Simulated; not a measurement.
# BH3 (triplet): trial inputs and their diagnosis at distance B1–H3 = 1.902 Å

3 inputs are run for BH3 (triplet) as typed; the log has to tell whether the result can be used and what must change.

Method: the settings change from run to run; program: unnamed code, Gaussian basis.

16 further runs of the same task are left out: 15 that didn't finish, 1 set aside as unsound or not needed.

**1. The system**

The geometry derives from a PBE0/def2-TZVP stationary point (not a proven minimum). One bond is set to the value named and the two fragments are kept rigid.

4 atoms, charge 0, spin multiplicity 3.

Atoms are counted from 1 here; the program's logs count them from 0.

Bond lengths: B1–H2 1.281 Å, B1–H4 1.281 Å. Angles: H2–B1–H4 49.8°.

**2. Input 1**

Contents of in.yaml:

```yaml
crystal:
  periodic: [false, false, false]
  atoms:
    - {symbol: B, position_ang: [-0.146720, 0.000011, 0.047762]}
    - {symbol: H, position_ang: [0.279590, 0.539090, -1.033177]}
    - {symbol: H, position_ang: [1.014594, -0.000080, 1.554067]}
    - {symbol: H, position_ang: [0.279507, -0.539131, -1.033178]}
basis:
  gaussian: {orbitals: def2-SVP}
magnetization: {spin_polarized: false, initial_magnetization: 2}
correlation: {active_space: {ras: {orbitals: [2, 2, 24], electrons: 26, max_holes: 2, max_particles: 2}, fixed_orbitals: true}}
accuracy: high
```

Launch:

```console
dft run in.yaml --threads 1 --pin off --events-out ev --progress --plain --max-ram 2393MiB
```

The program printed:

```text
Functional definition: HF
  name "HF"
  cite "Fock, Z. Phys. 61, 126 (1930) doi:10.1007/BF01340294"
  parent pbe
  exchange = exact_x
  correlation = 0
606 factors; integrals over basis functions are off by at most 3.1e-9 eV
mean field evaluation 1: about -710.2795 eV, gradient 9.9e0 eV
mean field evaluation 2: about -710.2798 eV, gradient 9.9e0 eV
mean field evaluation 4: about -711.3767 eV, gradient 1.4e0 eV
mean field evaluation 8: about -711.4280 eV, gradient 1.1e-4 eV
mean field -711.42795490 eV, -26.1444951194 hartree, gradient 3.0e-8 eV, S^2 2.000000; 0 other end points of the search recorded, 0 dependent functions left out
reference -711.42795490 eV, -26.1444951194 hartree; 5, 3 occupied and 24, 26 virtual orbitals, 606 factors
Error: 26 electrons in 28 orbitals form no window around the highest filled level of the reference
```

Run time: 0.12 s. Hardware: 1 thread of Arm Neoverse V2, shared host.

What is wrong: The run stopped with an error. The electron count of the restricted space is wrong. Fix: count the correlated electrons again.

**3. Input 2**

Contents of in.yaml:

```yaml
crystal:
  periodic: [false, false, false]
  atoms:
    - {symbol: B, position_ang: [-0.146720, 0.000011, 0.047762]}
    - {symbol: H, position_ang: [0.279590, 0.539090, -1.033177]}
    - {symbol: H, position_ang: [1.014594, -0.000080, 1.554067]}
    - {symbol: H, position_ang: [0.279507, -0.539131, -1.033178]}
basis:
  gaussian: {orbitals: aug-cc-pVDZ}
magnetization: {spin_polarized: false, initial_magnetization: 2}
correlation: {method: ccsd_t, frozen_orbitals: {B: 9}}
scf: {lower_state_search: light}
output: {forces: true}
```

Same command.

The program printed:

```text
Functional definition: HF
  name "HF"
  cite "Fock, Z. Phys. 61, 126 (1930) doi:10.1007/BF01340294"
  parent pbe
  exchange = exact_x
  correlation = 0
Error: "frozen_orbitals" has no count for H
```

Run time: 0.03 s. Hardware: 1 thread of Arm Neoverse V2, shared host.

What is wrong: The run was refused. The frozen-orbital counts are incomplete or too large. Fix: leave frozen_orbitals out, or give each element a count that its core has.

**4. Input 3**

Contents of in.yaml:

```yaml
crystal:
  periodic: [false, false, false]
  atoms:
    - {symbol: B, position_ang: [-0.146720, 0.000011, 0.047762]}
    - {symbol: H, position_ang: [0.279590, 0.539090, -1.033177]}
    - {symbol: H, position_ang: [1.014594, -0.000080, 1.554067]}
    - {symbol: H, position_ang: [0.279507, -0.539131, -1.033178]}
basis:
  gaussian: {orbitals: "6-31G*"}
magnetization: {spin_polarized: false, initial_magnetization: 2}
correlation: {active_space: {ras: {orbitals: [3, 2, 16], electrons: 5, max_holes: 2, max_particles: 2}, fixed_orbitals: true}}
accuracy: high
```

Same command.

The program printed:

```text
Functional definition: HF
  name "HF"
  cite "Fock, Z. Phys. 61, 126 (1930) doi:10.1007/BF01340294"
  parent pbe
  exchange = exact_x
  correlation = 0
414 factors; integrals over basis functions are off by at most 2.7e-9 eV
mean field evaluation 1: about -710.4587 eV, gradient 1.0e1 eV
mean field evaluation 2: about -710.4597 eV, gradient 1.0e1 eV
mean field evaluation 4: about -711.5332 eV, gradient 1.6e0 eV
mean field evaluation 8: about -711.6105 eV, gradient 2.9e-4 eV
mean field -711.61046524 eV, -26.1512022506 hartree, gradient 3.4e-8 eV, S^2 2.000000; 0 other end points of the search recorded, 0 dependent functions left out
reference -711.61046524 eV, -26.1512022506 hartree; 5, 3 occupied and 16, 18 virtual orbitals, 414 factors
Error: 5 electrons in 21 orbitals form no window around the highest filled level of the reference
```

Run time: 0.09 s. Hardware: 1 thread of Arm Neoverse V2, shared host.

What is wrong: The run stopped with an error. The electron count of the restricted space is wrong. Cure: count the correlated electrons again.

**5. Summary**

```csv
input,level,ended,cause,time
1,CISD/def2-SVP,stopped by an error,the electron count of the restricted space is wrong,0.12 s
2,CCSD(T) on ROHF/aug-cc-pVDZ,refused,the frozen-orbital counts are incomplete or too large,0.03 s
3,CISD/6-31G*,stopped by an error,the electron count of the restricted space is wrong,0.09 s
```

2 stopped by an error, 1 refused.
